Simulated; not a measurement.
# PAsAsSb tetrahedron (SbAs₂P): a short trajectory

What does PAsAsSb tetrahedron (SbAs₂P) do in its first 15 fs with a Nosé-Hoover thermostat, with the temperature set to 500 K?

Computed with an electronic-structure code, Gaussian basis. Level: revPBE/def2-SVP with D3(BJ) with three-body dispersion.

4 further runs of the same task are left out: 1 that didn't finish, 3 set aside as unsound or not needed.

**1. The geometry**

An earlier r2SCAN-D4/def2-SVP relaxation fixed the geometry. Sb takes the def2 core potential; no spin-orbit term is included.

4 atoms, charge 0, spin multiplicity 1.

Atoms are counted from 1 here; the program's logs count them from 0.

Bond lengths: P1–As2 2.347 Å, P1–As3 2.347 Å, P1–Sb4 2.549 Å, As2–As3 2.443 Å, As2–Sb4 2.630 Å, As3–Sb4 2.630 Å. Angles: As2–P1–As3 62.7°, As2–P1–Sb4 64.8°, As3–P1–Sb4 64.8°, P1–As2–As3 58.6°, P1–As2–Sb4 61.3°, As3–As2–Sb4 62.3°, P1–As3–As2 58.6°, P1–As3–Sb4 61.3°, As2–As3–Sb4 62.3°, P1–Sb4–As2 53.9°, P1–Sb4–As3 53.9°, As2–Sb4–As3 55.3°.

**2. The run**

File in.yaml:

```yaml
crystal:
  periodic: [false, false, false]
  atoms:
    - {symbol: P, position_ang: [-1.251311, 0.455778, -0.522211]}
    - {symbol: As, position_ang: [-0.333349, -0.895177, 1.163520]}
    - {symbol: As, position_ang: [0.703959, 1.222291, 0.526026]}
    - {symbol: Sb, position_ang: [0.880701, -0.782882, -1.167345]}
basis:
  gaussian: {orbitals: def2-SVP}
hamiltonian: {xc: {name: revPBE}, dispersion: d3bjatm}
md: {timestep: 1 fs, n_steps: 15, ensemble: nvt_nose_hoover, temperature: 500, initial_velocities: maxwell_boltzmann, seed: 133}
scf: {omitted_lower_state_checks: [starts]}
```

The run is started by

```console
> dft run in.yaml --threads 4 --pin off --events-out ev --progress --plain --max-ram 3916MiB
```

Output, cut to the lines that bear on the results:

```text
Functional definition: revPBE
  name "revPBE"
  cite "Zhang & Yang, Phys. Rev. Lett. 80, 890 (1998) doi:10.1103/PhysRevLett.80.890"
  cite "Perdew, Burke & Ernzerhof, Phys. Rev. Lett. 77, 3865 (1996) doi:10.1103/PhysRevLett.77.3865"
[...]
1249 factors; their error is unknown
[...]
mean field -137483.66329710 eV, -5052.4314363946 hartree, gradient 2.5e-5 eV, S^2 0.000000; 0 other end points of the search recorded, 0 dependent functions left out
[...]
reference -137483.66332968 eV, -5052.4314375918 hartree; 52, 52 occupied and 56, 56 virtual orbitals, 1249 factors
md step     0: t =     0.00 fs  T =   500.0 K  F+E_penalty+E_count = -137484.17000076 eV  E_kin = 0.129260 eV  conserved = -137484.04074076 eV  (26 SCF iters)
[...]
md step     4: t =     4.00 fs  T =   407.3 K  F+E_penalty+E_count = -137484.14600568 eV  E_kin = 0.105303 eV  conserved = -137484.04071265 eV  (27 SCF iters)
[...]
md step     8: t =     8.00 fs  T =   294.5 K  F+E_penalty+E_count = -137484.11672983 eV  E_kin = 0.076124 eV  conserved = -137484.04067616 eV  (28 SCF iters)
[...]
md step    12: t =    12.00 fs  T =   196.7 K  F+E_penalty+E_count = -137484.09130855 eV  E_kin = 0.050855 eV  conserved = -137484.04064657 eV  (28 SCF iters)
[...]
md step    14: t =    14.00 fs  T =   162.9 K  F+E_penalty+E_count = -137484.08247481 eV  E_kin = 0.042107 eV  conserved = -137484.04063902 eV  (28 SCF iters)
[...]
md step    15: t =    15.00 fs  T =   150.7 K  F+E_penalty+E_count = -137484.07928998 eV  E_kin = 0.038966 eV  conserved = -137484.04063747 eV  (12 SCF iters)
Total energy: -137484.07932244 eV, -5052.4467250438 hartree
Atom 0 at    -1.203235     0.490749    -0.561993 Å, force    -1.294887    -0.109638    -0.066789 eV/Å
Atom 1 at    -0.311735    -0.904585     1.168429 Å, force    -0.529088    -0.286909     0.329219 eV/Å
Atom 2 at     0.684956     1.203247     0.514103 Å, force     0.976242     1.119723     0.638772 eV/Å
Atom 3 at     0.866864    -0.774271    -1.152909 Å, force     0.847733    -0.723176    -0.901202 eV/Å
Dipole moment:     0.194009    -0.123917    -0.089609 e Å
Checks for a lower state left out: starts
```

Run time: 39 s. Hardware: 4 threads of Intel Xeon at 2.50GHz, shared host.

**3. Frames and traces**

Step by step, with energies from the first frame:

```
time (fs)  T (K)  potential (meV)  conserved (meV)  P1–As3 (Å)
      0.0    500              0.0             0.00       2.347
      1.0    481              5.0             0.01       2.341
      2.0    458             10.8             0.01       2.334
      3.0    434             17.2             0.02       2.328
      4.0    407             24.0             0.03       2.322
      5.0    380             31.2             0.04       2.317
      6.0    351             38.5             0.05       2.311
      7.0    323             46.0             0.06       2.307
      8.0    294             53.3             0.07       2.303
      9.0    267             60.3             0.07       2.299
     10.0    242             67.0             0.08       2.296
     11.0    218             73.2             0.09       2.293
     12.0    197             78.7             0.09       2.291
     13.0    178             83.5             0.10       2.289
     14.0    163             87.5             0.10       2.288
     15.0    151             90.7             0.10       2.287
```

Positions (Å) and forces (eV/Å) at 15.0 fs:

```xyz
4

P    -1.203    0.491   -0.562   -1.295   -0.110   -0.067
As   -0.312   -0.905    1.168   -0.529   -0.287    0.329
As    0.685    1.203    0.514    0.976    1.120    0.639
Sb    0.867   -0.774   -1.153    0.848   -0.723   -0.901
```

**4. Outcome**

| quantity | value |
| --- | --- |
| length | 15 steps of 1.0 fs |
| temperature, first and last frame | 500, 151 K |
| temperature, second half | mean 214 K, from 151 to 294 K |
| swing of the potential | 91 meV |
| largest change of the conserved energy | 0.10 meV |
| range of P1–As3 | 2.287 to 2.347 Å |

The conserved energy moves by 0.10 meV, 0.1 % of the potential's swing, so the step is short enough for this stretch. P1–As3 swings most, by 0.06 Å; no bond breaks. A run of 15 fs gives no averages.
